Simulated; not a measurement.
# BCl+ (doublet): correlated methods under varied settings at distance B1–Cl2 = 2.950 Å

What do other methods and options give for BCl+ (doublet) at this geometry, and how long do they take?

Computed with an electronic-structure code, Gaussian basis. Level: the settings change from run to run.

14 further runs of the same task are left out: 14 that didn't finish.

**1. The system**

The geometry derives from a PBE0/def2-TZVP stationary point (not a proven minimum). One bond is set to the value named and the two fragments are kept rigid.

2 atoms, charge 1, spin multiplicity 2.

Atoms are counted from 1 here; the program's logs count them from 0.

No contacts short enough for the rule that draws bonds.

**2. HF/def2-SVP**

The input, in.yaml:

```yaml
crystal:
  periodic: [false, false, false]
  atoms:
    - {symbol: B, position_ang: [0.000000, 0.000000, 0.000000]}
    - {symbol: Cl, position_ang: [0.000000, 0.000000, 2.950000]}
basis:
  gaussian: {orbitals: def2-SVP}
total_charge: 1
magnetization: {spin_polarized: true, initial_magnetization: 1}
hamiltonian: {xc: hf}
accuracy: high
output: {orbitals: {seedname: orbitals}}
```

Launch:

```bash
> dft run in.yaml --threads 1 --pin off --events-out ev --progress --plain --max-ram 2393MiB
```

Log:

```text
Functional definition: HF
  name "HF"
  cite "Fock, Z. Phys. 61, 126 (1930) doi:10.1007/BF01340294"
  parent pbe
  exchange = exact_x
  correlation = 0
542 factors; integrals over basis functions are off by at most 3.6e-9 eV
mean field evaluation 1: about -13147.0322 eV, gradient 2.5e1 eV
mean field evaluation 2: about -13147.0351 eV, gradient 2.5e1 eV
mean field evaluation 4: about -13155.3427 eV, gradient 8.6e0 eV
mean field evaluation 8: about -13157.2396 eV, gradient 2.2e-1 eV
mean field evaluation 16: about -13157.2515 eV, gradient 9.7e-6 eV
mean field evaluation 32: about -13157.6809 eV, gradient 2.1e-8 eV
mean field evaluation 64: about -13157.6797 eV, gradient 1.8e-2 eV
mean field evaluation 96: about -13156.4877 eV, gradient 5.1e0 eV
mean field evaluation 128: about -13157.6600 eV, gradient 4.9e-1 eV
mean field evaluation 160: about -13157.6788 eV, gradient 3.7e-1 eV
mean field evaluation 192: about -13157.6803 eV, gradient 9.2e-3 eV
mean field evaluation 224: about -13153.8929 eV, gradient 3.5e0 eV
mean field evaluation 256: about -13157.6803 eV, gradient 1.2e-1 eV
mean field evaluation 288: about -13157.2480 eV, gradient 1.3e-1 eV
mean field -13157.68090368 eV, -483.5358546139 hartree, gradient 1.9e-8 eV, S^2 0.808477; 7 other end points of the search recorded, 0 dependent functions left out
reference -13157.68090368 eV, -483.5358546139 hartree; 11, 10 occupied and 21, 22 virtual orbitals, 542 factors
Total energy: -13157.68090368 eV, -483.5358546139 hartree
```

Wall time 1.1 s (1 thread of AMD EPYC 7R43, shared host).

From the report: ⟨S²⟩ of the determinant 0.808 (pure doublet: 0.75).

**3. CASCI(1,9)/6-31G**

The input, in.yaml:

```yaml
crystal:
  periodic: [false, false, false]
  atoms:
    - {symbol: B, position_ang: [0.000000, 0.000000, 0.000000]}
    - {symbol: Cl, position_ang: [0.000000, 0.000000, 2.950000]}
basis:
  gaussian: {orbitals: 6-31G, point_charges: [{charge: -1.00, position_ang: [3.391, -0.052, -0.755]}]}
total_charge: 1
magnetization: {spin_polarized: false, initial_magnetization: 1}
correlation: {active_space: {window: {electrons: 1, orbitals: 9}, fixed_orbitals: true}}
scf: {lower_state_search: light}
```

The command is unchanged.

Log, cut to the lines that bear on the results:

```text
Functional definition: HF
  name "HF"
  cite "Fock, Z. Phys. 61, 126 (1930) doi:10.1007/BF01340294"
  parent pbe
[...]
266 factors; integrals over basis functions are off by at most 2.7e-4 eV
[...]
mean field -13165.86534983 eV, -483.8366274623 hartree, gradient 7.3e-7 eV, S^2 0.750000; 10 other end points of the search recorded, 0 dependent functions left out
reference -13165.86534983 eV, -483.8366274623 hartree; 11, 10 occupied and 11, 12 virtual orbitals, 266 factors
state -13165.86534983 eV, -483.8366274623 hartree
Total energy: -13165.86534983 eV, -483.8366274623 hartree
```

Wall time 0.33 s (1 thread of AMD EPYC 7R43, shared host).

From the report: 9 determinants; active occupations 1.00, 0.00, 0.00, 0.00, 0.00, 0.00, 0.00, 0.00, 0.00. With so small a space the active step adds no correlation: the energy is the mean field's.

**4. MRCISD+Q(relaxed)(3,5)/6-31G**

The input, in.yaml:

```yaml
crystal:
  periodic: [false, false, false]
  atoms:
    - {symbol: B, position_ang: [0.000000, 0.000000, 0.000000]}
    - {symbol: Cl, position_ang: [0.000000, 0.000000, 2.950000]}
basis:
  gaussian: {orbitals: 6-31G, fitting: {mean_field: def2-universal-jkfit}}
total_charge: 1
magnetization: {spin_polarized: false, initial_magnetization: 1}
correlation: {method: fic_mrcisd_q_relaxed, electrons: all, active_space: {window: {electrons: 3, orbitals: 5}, states: [{multiplicity: 2, weights: [0.5, 1]}, {multiplicity: 4, weights: [1]}], root: 1}}
scf: {lower_state_search: off}
```

Same command.

Log:

```text
Functional definition: HF
  name "HF"
  cite "Fock, Z. Phys. 61, 126 (1930) doi:10.1007/BF01340294"
  parent pbe
  exchange = exact_x
  correlation = 0
these checks for a lower state are left out or cut short: stability, starts, cluster_reference, orbital_swaps, neighbouring_geometries, increment
203 factors; integrals over basis functions are off by at most 2.6e-3 eV
mean field evaluation 1: about -13149.6390 eV, gradient 3.2e1 eV
mean field evaluation 2: about -13004.3492 eV, gradient 1.5e2 eV
mean field evaluation 4: about -13161.1189 eV, gradient 9.8e0 eV
mean field evaluation 8: about -13161.7236 eV, gradient 5.4e-4 eV
mean field -13161.72357460 eV, -483.6844200298 hartree, gradient 1.4e-6 eV, S^2 0.750000; 0 other end points of the search recorded, 0 dependent functions left out
reference -13161.72357460 eV, -483.6844200298 hartree; 11, 10 occupied and 11, 12 virtual orbitals, 203 factors
state -13161.85394951 eV, -483.6892112195 hartree
state -13161.27327904 eV, -483.6678719735 hartree
contracted CI cycle   1: correlation 0.00000000 eV, 0.0000000000 hartree, residual 1.05e1 eV
contracted CI cycle   2: correlation -2.08449360 eV, -0.0766037267 hartree, residual 3.95e0 eV
contracted CI cycle   3: correlation -2.33296162 eV, -0.0857347582 hartree, residual 1.33e0 eV
contracted CI cycle   4: correlation -2.35794655 eV, -0.0866529374 hartree, residual 3.82e-1 eV
contracted CI cycle   5: correlation -2.36084859 eV, -0.0867595856 hartree, residual 1.65e-1 eV
contracted CI cycle   6: correlation -2.36136352 eV, -0.0867785088 hartree, residual 6.77e-2 eV
contracted CI cycle   7: correlation -2.36146811 eV, -0.0867823524 hartree, residual 3.25e-2 eV
contracted CI cycle   8: correlation -2.36148241 eV, -0.0867828779 hartree, residual 9.81e-3 eV
contracted CI cycle   9: correlation -2.36148417 eV, -0.0867829426 hartree, residual 3.99e-3 eV
contracted CI cycle  10: correlation -2.36148443 eV, -0.0867829520 hartree, residual 1.37e-3 eV
state -13161.85394951 eV, -483.6892112195 hartree; corrected -13164.45677997 eV, -483.7848634747 hartree
contracted CI cycle   1: correlation 0.00000000 eV, 0.0000000000 hartree, residual 1.07e1 eV
contracted CI cycle   2: correlation -2.20427667 eV, -0.0810056736 hartree, residual 4.01e0 eV
contracted CI cycle   3: correlation -2.48483876 eV, -0.0913161402 hartree, residual 1.34e0 eV
contracted CI cycle   4: correlation -2.51191283 eV, -0.0923110938 hartree, residual 4.05e-1 eV
contracted CI cycle   5: correlation -2.51537221 eV, -0.0924382237 hartree, residual 1.75e-1 eV
contracted CI cycle   6: correlation -2.51604607 eV, -0.0924629878 hartree, residual 7.58e-2 eV
contracted CI cycle   7: correlation -2.51617203 eV, -0.0924676164 hartree, residual 3.08e-2 eV
contracted CI cycle   8: correlation -2.51618868 eV, -0.0924682286 hartree, residual 1.12e-2 eV
contracted CI cycle   9: correlation -2.51619216 eV, -0.0924683562 hartree, residual 6.52e-3 eV
contracted CI cycle  10: correlation -2.51619350 eV, -0.0924684057 hartree, residual 4.31e-3 eV
contracted CI cycle  11: correlation -2.51619398 eV, -0.0924684232 hartree, residual 2.35e-3 eV
contracted CI cycle  12: correlation -2.51619411 eV, -0.0924684282 hartree, residual 1.19e-3 eV
state -13161.27327904 eV, -483.6678719735 hartree; corrected -13164.07501583 eV, -483.7708339012 hartree
state -13157.37220169 eV, -483.5245100248 hartree
contracted CI cycle   1: correlation 0.00000000 eV, 0.0000000000 hartree, residual 1.03e1 eV
contracted CI cycle   2: correlation -1.99695137 eV, -0.0733866094 hartree, residual 3.60e0 eV
contracted CI cycle   3: correlation -2.27915643 eV, -0.0837574540 hartree, residual 1.58e0 eV
contracted CI cycle   4: correlation -2.35148851 eV, -0.0864156089 hartree, residual 8.99e-1 eV
contracted CI cycle   5: correlation -2.38560370 eV, -0.0876693189 hartree, residual 7.37e-1 eV
contracted CI cycle   6: correlation -2.39647815 eV, -0.0880689476 hartree, residual 3.06e-1 eV
contracted CI cycle   7: correlation -2.39761227 eV, -0.0881106257 hartree, residual 7.22e-2 eV
contracted CI cycle   8: correlation -2.39775709 eV, -0.0881159477 hartree, residual 4.10e-2 eV
contracted CI cycle   9: correlation -2.39780636 eV, -0.0881177583 hartree, residual 2.44e-2 eV
contracted CI cycle  10: correlation -2.39782058 eV, -0.0881182811 hartree, residual 1.32e-2 eV
contracted CI cycle  11: correlation -2.39782519 eV, -0.0881184504 hartree, residual 7.27e-3 eV
contracted CI cycle  12: correlation -2.39782653 eV, -0.0881184998 hartree, residual 4.19e-3 eV
contracted CI cycle  13: correlation -2.39782699 eV, -0.0881185166 hartree, residual 2.97e-3 eV
contracted CI cycle  14: correlation -2.39782721 eV, -0.0881185245 hartree, residual 1.50e-3 eV
state -13157.37220169 eV, -483.5245100248 hartree; corrected -13160.67466507 eV, -483.6458733158 hartree
Total energy: -13164.07501583 eV, -483.7708339012 hartree
Checks for a lower state left out: stability, starts, cluster_reference, orbital_swaps, neighbouring_geometries, increment
```

Wall time 2.3 s (1 thread of AMD EPYC 7R43, shared host).

From the report: 26 determinants; active occupations (of the averaged states) 1.39, 1.19, 0.40, 0.01, 0.00.

**5. BCCD/cc-pVDZ**

The input, in.yaml:

```yaml
crystal:
  periodic: [false, false, false]
  atoms:
    - {symbol: B, position_ang: [0.000000, 0.000000, 0.000000]}
    - {symbol: Cl, position_ang: [0.000000, 0.000000, 2.950000]}
basis:
  gaussian: {orbitals: cc-pVDZ, fitting: {mean_field: def2-universal-jkfit}}
total_charge: 1
magnetization: {spin_polarized: false, initial_magnetization: 1}
hamiltonian: {xc: {name: PBE}, pseudopotentials: {relativity: scalar}}
correlation: {method: bccd, electrons: all}
```

Same command.

Log, cut to the lines that bear on the results:

```text
Functional definition: PBE
  name "PBE"
  cite "Perdew, Burke & Ernzerhof, Phys. Rev. Lett. 77, 3865 (1996) doi:10.1103/PhysRevLett.77.3865"
  parent pbe
[...]
203 factors; integrals over basis functions are off by at most 4.1e-2 eV
[...]
mean field -13211.63778063 eV, -485.5187332683 hartree, gradient 1.8e-6 eV, S^2 0.750000; 10 other end points of the search recorded, 0 dependent functions left out
[...]
reference -13195.94149648 eV, -484.9419054654 hartree; 11, 10 occupied and 21, 22 virtual orbitals, 203 factors
second order -4.50825514 eV of doubles, -0.52581484 eV of singles
cycle   1  -5.52459104 eV  change   -5.1e-1 eV  update   1.1e-1
[...]
cycle  11  -5.97161659 eV  change    3.9e-6 eV  update   1.8e-5
Total energy: -13201.91311307 eV, -485.1613583273 hartree
Relativity: scalar
```

It took 5 s on 1 thread of AMD EPYC 7R43, shared host.

From the report: correlation -5.9716 eV; largest double amplitude 0.14.

**6. CISD/pcseg-2**

The input, in.yaml:

```yaml
crystal:
  periodic: [false, false, false]
  atoms:
    - {symbol: B, position_ang: [0.000000, 0.000000, 0.000000]}
    - {symbol: Cl, position_ang: [0.000000, 0.000000, 2.950000]}
basis:
  gaussian: {orbitals: pcseg-2}
total_charge: 1
magnetization: {spin_polarized: false, initial_magnetization: 1}
correlation: {active_space: {ras: {orbitals: [4, 1, 53], electrons: 9, max_holes: 2, max_particles: 2}, fixed_orbitals: true}}
scf: {lower_state_search: light}
```

The command is unchanged.

Log:

```text
Functional definition: HF
  name "HF"
  cite "Fock, Z. Phys. 61, 126 (1930) doi:10.1007/BF01340294"
  parent pbe
  exchange = exact_x
  correlation = 0
393 factors; integrals over basis functions are off by at most 2.0e-3 eV
mean field evaluation 1: about -13152.0704 eV, gradient 3.4e1 eV
mean field evaluation 2: about -13152.0754 eV, gradient 3.4e1 eV
mean field evaluation 4: about -13160.6067 eV, gradient 2.2e1 eV
mean field evaluation 8: about -13162.6248 eV, gradient 5.8e-1 eV
mean field evaluation 16: about -13162.6297 eV, gradient 3.4e-6 eV
mean field evaluation 32: about -13162.6297 eV, gradient 1.5e-3 eV
mean field evaluation 64: about -13162.3572 eV, gradient 5.2e0 eV
mean field evaluation 96: about -13162.2186 eV, gradient 6.2e-1 eV
mean field -13162.62971391 eV, -483.7177200353 hartree, gradient 3.4e-6 eV, S^2 0.750000; 10 other end points of the search recorded, 0 dependent functions left out
reference -13162.62971391 eV, -483.7177200353 hartree; 11, 10 occupied and 53, 54 virtual orbitals, 393 factors
state -13168.56950477 eV, -483.9360033233 hartree
Total energy: -13168.56950477 eV, -483.9360033233 hartree
```

Wall time 5 s (1 thread of AMD EPYC 7R43, shared host).

From the report: 31,730 determinants.

**7. NEVPT4(SD)(3,2)/6-31G**

The input, in.yaml:

```yaml
crystal:
  periodic: [false, false, false]
  atoms:
    - {symbol: B, position_ang: [0.000000, 0.000000, 0.000000]}
    - {symbol: Cl, position_ang: [0.000000, 0.000000, 2.950000]}
basis:
  gaussian: {orbitals: 6-31G}
total_charge: 1
magnetization: {spin_polarized: false, initial_magnetization: 1}
correlation: {method: fic_nevpt4_sd, electrons: outside_noble_gas, active_space: {window: {electrons: 3, orbitals: 2}}}
```

Same command.

Log, cut to the lines that bear on the results:

```text
Functional definition: HF
  name "HF"
  cite "Fock, Z. Phys. 61, 126 (1930) doi:10.1007/BF01340294"
  parent pbe
[...]
266 factors; integrals over basis functions are off by at most 2.7e-4 eV
[...]
mean field -13161.72391653 eV, -483.6844325956 hartree, gradient 4.9e-6 eV, S^2 0.750000; 9 other end points of the search recorded, 0 dependent functions left out
reference -13161.72391653 eV, -483.6844325956 hartree; 11, 10 occupied and 11, 12 virtual orbitals, 266 factors
state -13161.72391653 eV, -483.6844325956 hartree
state -13161.72391653 eV, -483.6844325956 hartree; corrected -13164.06526192 eV, -483.7704754515 hartree
WARN: 1 active orbitals are nearly empty or full. The corrections depend on them more than the energy does, and are more stable in an active space without them
Total energy: -13164.06526192 eV, -483.7704754515 hartree
```

Run time: 0.54 s. Hardware: 1 thread of AMD EPYC 7R43, shared host.

From the report: 1 determinant; active occupations 2.00, 1.00. The report marks this result as in doubt.

**8. MP2 on UHF/6-31G**

The input, in.yaml:

```yaml
crystal:
  periodic: [false, false, false]
  atoms:
    - {symbol: B, position_ang: [0.000000, 0.000000, 0.000000]}
    - {symbol: Cl, position_ang: [0.000000, 0.000000, 2.950000]}
basis:
  gaussian: {orbitals: 6-31G}
total_charge: 1
magnetization: {spin_polarized: true, initial_magnetization: 1}
correlation: {method: mp2, electrons: outside_noble_gas}
```

Launched as before.

Log, cut to the lines that bear on the results:

```text
Functional definition: HF
  name "HF"
  cite "Fock, Z. Phys. 61, 126 (1930) doi:10.1007/BF01340294"
  parent pbe
[...]
266 factors; integrals over basis functions are off by at most 2.7e-4 eV
[...]
mean field -13161.73548020 eV, -483.6848575527 hartree, gradient 1.6e-7 eV, S^2 0.759851; 18 other end points of the search recorded, 0 dependent functions left out
6 core orbitals not correlated: weight in the atoms' cores, before any rotation towards them, 1.000 or more for the frozen orbitals, at most 0.000 for the correlated occupied ones
reference -13161.73548020 eV, -483.6848575527 hartree; 5, 4 occupied and 11, 12 virtual orbitals, 266 factors
second order -1.55702816 eV of doubles, -0.00000000 eV of singles
Total energy: -13163.29250837 eV, -483.7420772823 hartree
```

Wall time 0.85 s (1 thread of AMD EPYC 7R43, shared host).

From the report: ⟨S²⟩ of the determinant 0.760 (pure doublet: 0.75).

**9. CASSCF(3,2)/6-31G**

The input, in.yaml:

```yaml
crystal:
  periodic: [false, false, false]
  atoms:
    - {symbol: B, position_ang: [0.000000, 0.000000, 0.000000]}
    - {symbol: Cl, position_ang: [0.000000, 0.000000, 2.950000]}
basis:
  gaussian: {orbitals: 6-31G}
total_charge: 1
magnetization: {spin_polarized: false, initial_magnetization: 1}
correlation: {active_space: {window: {electrons: 3, orbitals: 2}}}
accuracy: high
```

The command is unchanged.

Log, cut to the lines that bear on the results:

```text
Functional definition: HF
  name "HF"
  cite "Fock, Z. Phys. 61, 126 (1930) doi:10.1007/BF01340294"
  parent pbe
[...]
439 factors; integrals over basis functions are off by at most 3.1e-9 eV
[...]
mean field -13161.72395043 eV, -483.6844338413 hartree, gradient 8.2e-9 eV, S^2 0.750000; 8 other end points of the search recorded, 0 dependent functions left out
reference -13161.72395043 eV, -483.6844338413 hartree; 11, 10 occupied and 11, 12 virtual orbitals, 439 factors
state -13161.72395043 eV, -483.6844338413 hartree
Total energy: -13161.72395043 eV, -483.6844338413 hartree
```

Run time: 0.54 s. Hardware: 1 thread of AMD EPYC 7R43, shared host.

From the report: 2 determinants; active occupations 2.00, 1.00. With so small a space the active step adds no correlation: the energy is the mean field's.

**10. MRCISD+Q(7,4)/6-31G**

Edit in.yaml of step 9 so:

```diff
@@ -9,3 +9,2 @@
 magnetization: {spin_polarized: false, initial_magnetization: 1}
-correlation: {active_space: {window: {electrons: 3, orbitals: 2}}}
-accuracy: high
+correlation: {method: fic_mrcisd_q, electrons: outside_noble_gas, active_space: {window: {electrons: 7, orbitals: 4}, states: [{multiplicity: 2, weights: [1, 1, 0.5]}]}}
```

Same command.

Log, cut to the lines that bear on the results:

```text
Functional definition: HF
  name "HF"
  cite "Fock, Z. Phys. 61, 126 (1930) doi:10.1007/BF01340294"
  parent pbe
[...]
433 factors; integrals over basis functions are off by at most 8.1e-8 eV
[...]
mean field -13161.72395043 eV, -483.6844338415 hartree, gradient 4.9e-6 eV, S^2 0.750000; 9 other end points of the search recorded, 0 dependent functions left out
reference -13161.72395043 eV, -483.6844338415 hartree; 11, 10 occupied and 11, 12 virtual orbitals, 433 factors
state -13161.71246486 eV, -483.6840117546 hartree
state -13161.71246486 eV, -483.6840117546 hartree
state -13161.30305593 eV, -483.6689662539 hartree
contracted CI cycle   1: correlation 0.00000000 eV, 0.0000000000 hartree, residual 8.93e0 eV
contracted CI cycle   2: correlation -2.06179181 eV, -0.0757694514 hartree, residual 3.13e0 eV
contracted CI cycle   3: correlation -2.35655023 eV, -0.0866016235 hartree, residual 1.02e0 eV
[...]
contracted CI cycle   1: correlation 0.00000000 eV, 0.0000000000 hartree, residual 8.89e0 eV
contracted CI cycle   2: correlation -2.06868396 eV, -0.0760227334 hartree, residual 3.09e0 eV
contracted CI cycle   3: correlation -2.35996536 eV, -0.0867271273 hartree, residual 1.01e0 eV
contracted CI cycle   4: correlation -2.38769831 eV, -0.0877462945 hartree, residual 2.62e-1 eV
contracted CI cycle   5: correlation -2.38916375 eV, -0.0878001485 hartree, residual 7.22e-2 eV
contracted CI cycle   6: correlation -2.38928791 eV, -0.0878047111 hartree, residual 2.32e-2 eV
contracted CI cycle   7: correlation -2.38930063 eV, -0.0878051785 hartree, residual 7.05e-3 eV
contracted CI cycle   8: correlation -2.38930202 eV, -0.0878052296 hartree, residual 2.68e-3 eV
contracted CI cycle   9: correlation -2.38930222 eV, -0.0878052371 hartree, residual 1.10e-3 eV
state -13161.30305593 eV, -483.6689662539 hartree; corrected -13163.93725549 eV, -483.7657713021 hartree
WARN: 1 active orbitals are nearly empty or full. The corrections depend on them more than the energy does, and are more stable in an active space without them
Total energy: -13164.26328759 eV, -483.7777527607 hartree
```

Wall time 1 s (1 thread of AMD EPYC 7R43, shared host).

From the report: 1 determinant; active occupations (of the averaged states) 2.00, 1.80, 1.60, 1.60. The report marks this result as in doubt.

**11. All runs side by side**

Where basis and cores are those of an earlier FCI/6-31G run (-13164.2308 eV), and the state is the same kind, the miss against it is given. † marks a result that the program doubts.

```
                                                      level         correlated  functions  energy (eV)  from FCI (meV)    time
                                                HF/def2-SVP                            32  -13157.6809                   1.1 s
                   CASCI(1,9)/6-31G (beside a point charge)                            22  -13165.8653                  0.33 s
MRCISD+Q(relaxed)(3,5)/6-31G (excited root 1 of an average)                all         22  -13164.0750                   2.3 s
             BCCD/cc-pVDZ (on PBE orbitals, relativity set)                all         32  -13201.9131                     5 s
                                               CISD/pcseg-2            valence         64  -13168.5695                     5 s
                                    NEVPT4(SD)(3,2)/6-31G †  outside noble gas         22  -13164.0653           165.6  0.54 s
                                           MP2 on UHF/6-31G  outside noble gas         22  -13163.2925           938.3  0.85 s
                                          CASSCF(3,2)/6-31G                            22  -13161.7240          2506.9  0.54 s
             MRCISD+Q(7,4)/6-31G (mean of several states) †  outside noble gas         22  -13164.2633                     1 s
```

**12. Outcome**

```
quantity                                                value
    runs                                                    9
quickest     CASCI(1,9)/6-31G (beside a point charge), 0.33 s
 slowest  BCCD/cc-pVDZ (on PBE orbitals, relativity set), 5 s
```

What this shows: Total energies in different bases, with other cores or another treatment of relativity can't be set against each other. BCCD/cc-pVDZ (on PBE orbitals, relativity set) took 15 times as long as CASCI(1,9)/6-31G (beside a point charge); the jobs differ in more than the method. Among the correlated runs with a miss given, it spans +166 to +938 meV. Hartree-Fock, CASSCF and CASCI lack dynamic correlation by design.
